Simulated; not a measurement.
# B3 (quartet): the correlation ladder at distance B1–B2 = 2.099 Å, 6-31G, part 2 of 2

Gaussian basis; 6-31G, core rule «outside noble gas», up to 3 orbitals frozen. Earlier steps stand in the parts before.

## 11. CASSCF and MRCISD+Q, 5 electrons in 5 orbitals

Contents of in.yaml:

```yaml
crystal:
  periodic: [false, false, false]
  atoms:
    - {symbol: B, position_ang: [0.000000, 0.000000, 1.906500]}
    - {symbol: B, position_ang: [0.000000, 0.000000, -0.192500]}
    - {symbol: B, position_ang: [0.000000, 0.000000, -1.714000]}
basis:
  gaussian: {orbitals: 6-31G}
magnetization: {spin_polarized: false, initial_magnetization: 3}
correlation: {method: fic_mrcisd_q, electrons: outside_noble_gas, active_space: {window: {electrons: 5, orbitals: 5}}}
```

Started as:

```
$ dft run in.yaml --threads 1 --pin off --events-out ev --progress --plain --max-ram 2560MiB --backend cpu
```

The program printed, shortened:

```text
Functional definition: HF
  name "HF"
  cite "Fock, Z. Phys. 61, 126 (1930) doi:10.1007/BF01340294"
  parent pbe
[...]
378 factors; integrals over basis functions are off by at most 1.5e-4 eV
[...]
mean field -2006.11301745 eV, -73.7232935991 hartree, gradient 2.2e-6 eV, S^2 3.750000; 8 other end points of the search recorded, 0 dependent functions left out
reference -2006.11301745 eV, -73.7232935991 hartree; 9, 6 occupied and 18, 21 virtual orbitals, 378 factors
state -2006.65114435 eV, -73.7430693978 hartree
contracted CI cycle   1: correlation 0.00000000 eV, 0.0000000000 hartree, residual 1.04e1 eV
contracted CI cycle   2: correlation -2.80418139 eV, -0.1030517654 hartree, residual 2.51e0 eV
contracted CI cycle   3: correlation -3.00994411 eV, -0.1106134060 hartree, residual 9.82e-1 eV
contracted CI cycle   4: correlation -3.04004582 eV, -0.1117196232 hartree, residual 3.60e-1 eV
[...]
contracted CI cycle   5: correlation -3.07184129 eV, -0.1128880853 hartree, residual 2.17e-1 eV
contracted CI cycle   6: correlation -3.07340350 eV, -0.1129454953 hartree, residual 9.51e-2 eV
contracted CI cycle   7: correlation -3.07374478 eV, -0.1129580374 hartree, residual 4.69e-2 eV
contracted CI cycle   8: correlation -3.07382318 eV, -0.1129609182 hartree, residual 1.96e-2 eV
contracted CI cycle   9: correlation -3.07383578 eV, -0.1129613815 hartree, residual 8.62e-3 eV
contracted CI cycle  10: correlation -3.07383845 eV, -0.1129614795 hartree, residual 4.05e-3 eV
contracted CI cycle  11: correlation -3.07383904 eV, -0.1129615010 hartree, residual 1.70e-3 eV
contracted CI cycle  12: correlation -3.07383912 eV, -0.1129615041 hartree, residual 6.88e-4 eV
state -2006.61847593 eV, -73.7418688556 hartree; corrected -2010.03478344 eV, -73.8674158410 hartree
state -2006.65114435 eV, -73.7430693978 hartree; corrected -2010.05146025 eV, -73.8680287024 hartree
Total energy: -2010.05146025 eV, -73.8680287024 hartree
```

Run time: 1.7 s. Hardware: 1 thread of AMD EPYC 7R13, shared host.

From the report: 11 determinants; active occupations 1.95, 1.00, 1.00, 1.00, 0.05.

## 12. CASSCF and NEVPT2, 5 electrons in 5 orbitals

Changes to in.yaml since step 11:

```diff
@@ -9,2 +9,2 @@
 magnetization: {spin_polarized: false, initial_magnetization: 3}
-correlation: {method: fic_mrcisd_q, electrons: outside_noble_gas, active_space: {window: {electrons: 5, orbitals: 5}}}
+correlation: {method: sc_nevpt2, electrons: outside_noble_gas, active_space: {window: {electrons: 5, orbitals: 5}}}
```

Launched as before.

The program printed, shortened:

```text
Functional definition: HF
  name "HF"
  cite "Fock, Z. Phys. 61, 126 (1930) doi:10.1007/BF01340294"
  parent pbe
[...]
378 factors; integrals over basis functions are off by at most 1.5e-4 eV
[...]
mean field -2006.11301745 eV, -73.7232935991 hartree, gradient 2.2e-6 eV, S^2 3.750000; 8 other end points of the search recorded, 0 dependent functions left out
reference -2006.11301745 eV, -73.7232935991 hartree; 9, 6 occupied and 18, 21 virtual orbitals, 378 factors
state -2006.65114435 eV, -73.7430693978 hartree
state -2006.65114435 eV, -73.7430693978 hartree; corrected -2008.83832550 eV, -73.8234468226 hartree
state -2006.61847593 eV, -73.7418688556 hartree
state -2006.61847593 eV, -73.7418688556 hartree; corrected -2008.83030562 eV, -73.8231520973 hartree
state -2006.65114435 eV, -73.7430693978 hartree; corrected -2008.83832550 eV, -73.8234468226 hartree
Total energy: -2008.83832550 eV, -73.8234468226 hartree
```

Wall time 0.75 s (1 thread of AMD EPYC 7R13, shared host).

From the report: 11 determinants; active occupations 1.95, 1.00, 1.00, 1.00, 0.05.

## 13. CASSCF and MRCISD+Q, 9 electrons in 12 orbitals

Changes to in.yaml since step 12:

```diff
@@ -9,2 +9,2 @@
 magnetization: {spin_polarized: false, initial_magnetization: 3}
-correlation: {method: sc_nevpt2, electrons: outside_noble_gas, active_space: {window: {electrons: 5, orbitals: 5}}}
+correlation: {method: fic_mrcisd_q, electrons: outside_noble_gas, active_space: {window: {electrons: 9, orbitals: 12}, shells: [{species: B, l: s, shell: 2}, {species: B, l: p, shell: 2}]}}
```

Started as:

```
$ dft run in.yaml --threads 2 --pin off --events-out ev --progress --plain --max-ram 15360MiB --backend cuda --devices 0, --max-vram 18GiB
```

The program printed, shortened:

```text
Functional definition: HF
  name "HF"
  cite "Fock, Z. Phys. 61, 126 (1930) doi:10.1007/BF01340294"
  parent pbe
[...]
597 factors; integrals over basis functions are off by at most 1.4e-7 eV
[...]
mean field -2006.11306163 eV, -73.7232952228 hartree, gradient 2.2e-6 eV, S^2 3.750000; 8 other end points of the search recorded, 0 dependent functions left out
reference -2006.11306163 eV, -73.7232952228 hartree; 9, 6 occupied and 18, 21 virtual orbitals, 597 factors
state -2009.15543198 eV, -73.8351002708 hartree
contracted CI cycle   1: correlation 0.00000000 eV, 0.0000000000 hartree, residual 6.21e0 eV
contracted CI cycle   2: correlation -0.88867259 eV, -0.0326581152 hartree, residual 1.31e0 eV
contracted CI cycle   3: correlation -0.92375781 eV, -0.0339474734 hartree, residual 2.61e-1 eV
contracted CI cycle   4: correlation -0.92522587 eV, -0.0340014236 hartree, residual 5.90e-2 eV
contracted CI cycle   5: correlation -0.92529579 eV, -0.0340039931 hartree, residual 1.41e-2 eV
contracted CI cycle   6: correlation -0.92529975 eV, -0.0340041386 hartree, residual 3.23e-3 eV
contracted CI cycle   7: correlation -0.92529996 eV, -0.0340041464 hartree, residual 7.43e-4 eV
state -2009.15543198 eV, -73.8351002708 hartree; corrected -2010.10284397 eV, -73.8699170193 hartree
Total energy: -2010.10284397 eV, -73.8699170193 hartree
Checks for a lower state left out: starts, orbital_swaps
```

Run time: 26 s. Hardware: 1 × H100 (card shared with other runs) with 2 threads of AMD EPYC 7R13, shared host; peak host memory 1.2 GiB.

From the report: 50,820 determinants; active occupations 1.96, 1.93, 1.86, 1.00, 0.98, 0.98, 0.07, 0.07, 0.06, 0.03, 0.03, 0.01.

## 14. CASSCF and NEVPT2, 9 electrons in 12 orbitals

Contents of in.yaml:

```yaml
crystal:
  periodic: [false, false, false]
  atoms:
    - {symbol: B, position_ang: [0.000000, 0.000000, 1.906500]}
    - {symbol: B, position_ang: [0.000000, 0.000000, -0.192500]}
    - {symbol: B, position_ang: [0.000000, 0.000000, -1.714000]}
basis:
  gaussian: {orbitals: 6-31G}
magnetization: {spin_polarized: false, initial_magnetization: 3}
correlation: {method: sc_nevpt2, electrons: outside_noble_gas, active_space: {window: {electrons: 9, orbitals: 12}, shells: [{species: B, l: s, shell: 2}, {species: B, l: p, shell: 2}]}}
```

Same command.

The program printed, shortened:

```text
Functional definition: HF
  name "HF"
  cite "Fock, Z. Phys. 61, 126 (1930) doi:10.1007/BF01340294"
  parent pbe
[...]
597 factors; integrals over basis functions are off by at most 1.4e-7 eV
[...]
mean field -2006.11306163 eV, -73.7232952228 hartree, gradient 2.2e-6 eV, S^2 3.750000; 8 other end points of the search recorded, 0 dependent functions left out
reference -2006.11306163 eV, -73.7232952228 hartree; 9, 6 occupied and 18, 21 virtual orbitals, 597 factors
state -2009.15543198 eV, -73.8351002708 hartree
state -2009.15543198 eV, -73.8351002708 hartree; corrected -2009.83340603 eV, -73.8600153575 hartree
Total energy: -2009.83340603 eV, -73.8600153575 hartree
Checks for a lower state left out: starts, orbital_swaps
```

It took 60 s on 1 × H100 (card shared with other runs) with 2 threads of AMD EPYC 7R13, shared host; peak host memory 0.78 GiB.

From the report: 50,820 determinants; active occupations 1.96, 1.93, 1.86, 1.00, 0.98, 0.98, 0.07, 0.07, 0.06, 0.03, 0.03, 0.01.

## 15. Full CI

Contents of in.yaml:

```yaml
crystal:
  periodic: [false, false, false]
  atoms:
    - {symbol: B, position_ang: [0.000000, 0.000000, 1.906500]}
    - {symbol: B, position_ang: [0.000000, 0.000000, -0.192500]}
    - {symbol: B, position_ang: [0.000000, 0.000000, -1.714000]}
basis:
  gaussian: {orbitals: 6-31G}
magnetization: {spin_polarized: false, initial_magnetization: 3}
correlation: {method: fci, electrons: outside_noble_gas}
```

The command is unchanged.

The program printed, shortened:

```text
Functional definition: HF
  name "HF"
  cite "Fock, Z. Phys. 61, 126 (1930) doi:10.1007/BF01340294"
  parent pbe
[...]
597 factors; integrals over basis functions are off by at most 1.4e-7 eV
[...]
mean field -2006.11306163 eV, -73.7232952228 hartree, gradient 2.2e-6 eV, S^2 3.750000; 8 other end points of the search recorded, 0 dependent functions left out
[...]
determinant -2006.11306163 eV, -73.7232952228 hartree, with singles and doubles -2009.92358604 eV, -73.8633294117 hartree
determinant -2003.95719587 eV, -73.6440686173 hartree, with singles and doubles -2008.53535373 eV, -73.8123128154 hartree
3 core orbitals not correlated: weight in the atoms' cores, before any rotation towards them, 1.000 or more for the frozen orbitals, at most 0.000 for the correlated occupied ones
reference -2006.11306163 eV, -73.7232952228 hartree; 6, 3 occupied and 18, 21 virtual orbitals, 597 factors
state -2010.11239482 eV, -73.8702680066 hartree
Total energy: -2010.11239482 eV, -73.8702680066 hartree
```

It took 52 s on 1 × H100 (card shared with other runs) with 2 threads of AMD EPYC 7R13, shared host; peak host memory 1.2 GiB.

From the report: 68,185,200 determinants, symmetry A2.

## 16. How many determinants matter

Natural occupations of the FCI state about the gap (report; correlated orbitals 1 to 10): 1.957, 1.924, 1.851, 1.002, 0.973, 0.973, 0.069, 0.069, 0.062, 0.035. The count of effectively unpaired electrons, Σ n²(2 − n)², is 3.16; a single determinant of this spin has 3.

## 17. The ladder

The yardstick is full CI for this spin, exact in this basis with these frozen cores. Rows without a time are mean-field rows or come out of runs for another level: lower rungs of the coupled-cluster runs, CASSCF and MRCISD of the multireference runs, or the Hartree-Fock search. The times of RCCSD(T), UCCSD(T) include forces.

Differences are taken before rounding.

| method | energy from the lowest ROHF (meV) | from FCI (meV) | time |
| --- | --- | --- | --- |
| ROHF | 0.0 | +3999.4 |  |
| UHF | -201.2 | +3798.2 |  |
| RMP2 | -2677.9 | +1321.5 |  |
| UMP2 | -2588.6 | +1410.8 |  |
| CISD | -3523.7 | +475.6 | 2 s |
| RCCSD | -3811.0 | +188.3 |  |
| UCCSD | -3807.0 | +192.4 |  |
| RCCSD(T) | -3934.1 | +65.3 | 2.1 s |
| UCCSD(T) | -3933.6 | +65.8 | 3.6 s |
| BCCD(T) | -3935.3 | +64.1 | 2.1 s |
| RCCSDT | -3983.6 | +15.8 |  |
| UCCSDT | -3983.0 | +16.4 |  |
| RCCSDT(Q) | -3995.1 | +4.3 | 6 s |
| UCCSDT(Q) | -3996.3 | +3.1 | 8 s |
| RCCSDTQ | -3998.4 | +1.0 | 24 s (GPU) |
| UCCSDTQ | -3998.5 | +0.9 | 60 s (GPU) |
| CASSCF pair | -538.1 | +3461.3 |  |
| NEVPT2 pair | -2725.3 | +1274.1 | 0.75 s |
| MRCISD pair | -3583.6 | +415.8 |  |
| MRCISD+Q pair | -3938.4 | +60.9 | 1.7 s |
| CASSCF valence | -3042.4 | +957.0 |  |
| NEVPT2 valence | -3720.4 | +279.0 | 60 s (GPU) |
| MRCISD valence | -3967.7 | +31.7 |  |
| MRCISD+Q valence | -3989.8 | +9.6 | 26 s (GPU) |
| FCI | -3999.4 | 0 | 52 s (GPU) |

Some runs used a GPU and others CPU threads alone; cost is compared among the CPU runs only.

Among the levels timed on like hardware, those that no quicker one beats, quickest first: NEVPT2 pair (0.75 s, +1274.1 meV); MRCISD+Q pair (1.7 s, +60.9 meV); RCCSDT(Q) (6 s, +4.3 meV); UCCSDT(Q) (8 s, +3.1 meV).

The program flags UCCSD(T) as in doubt (see the logs), so read those rows with care; the flags are asymmetric forces.

## 18. What came out

This closing draws on all 2 parts.

| quantity | value |
| --- | --- |
| FCI from the ROHF energy | -3.9994 eV |
| RMP2 from FCI | +1321.5 meV |
| UMP2 from FCI | +1410.8 meV |
| RCCSD from FCI | +188.3 meV |
| RCCSD(T) from FCI | +65.3 meV |
| UCCSD(T) from FCI | +65.8 meV |
| RCCSDT(Q) from FCI | +4.3 meV |
| UCCSDT(Q) from FCI | +3.1 meV |
| NEVPT2 pair from FCI | +1274.1 meV |
| MRCISD+Q pair from FCI | +60.9 meV |
| NEVPT2 valence from FCI | +279.0 meV |
| levels within 1 kcal/mol (43 meV) | RCCSDT, UCCSDT, RCCSDT(Q), UCCSDT(Q), RCCSDTQ, UCCSDTQ, MRCISD valence, MRCISD+Q valence |
| T1 diagnostic | 0.031 |
| effectively unpaired electrons | 3.16 |

**Reading.** RCCSD(T) misses by +65.3 meV, 1.6 % of the correlation energy. One determinant dominates. Of the multireference levels listed MRCISD+Q valence comes nearest in total energy (+9.6 meV), which doesn't show that its space is the better one. These misses are within one basis, not against nature; the frozen cores of restricted and unrestricted runs differ, which can shift their rows.

Levels on UHF freeze UHF's core orbitals, full CI those of ROHF, so the U rows can settle a little off it for that reason alone.

With open shells the CI space here admits some higher excitations, so it is larger than plain CISD.

UCCSDT(Q) reaches 3.1 meV from the reference in 8 s; the quickest level in the cost chart, NEVPT2 pair, takes 0.75 s and misses by 1274.1 meV.
